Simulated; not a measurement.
Problem. HgS (zinc blende, space group No. 216) is relaxed with plane-wave PAW PBE. What lattice parameters of the conventional cell result?

Solution. a = 5.991 Å.

Problem. Is it a metal or does it have a gap at this level?

Solution. No gap at this level.

Measured, for comparison: a (Å) 5.841 [room temperature; 295 K; as given in arXiv:0908.2634] against 5.991. The calculation is for a static lattice.

Space group F-43m (zinc blende). The PBE relaxation kept the symmetry of its start; of distortions, only those at the zone centre were tested. Spin–orbit coupling is left out wherever it is not named.

Potentials: the later of the program's two PAW sets.
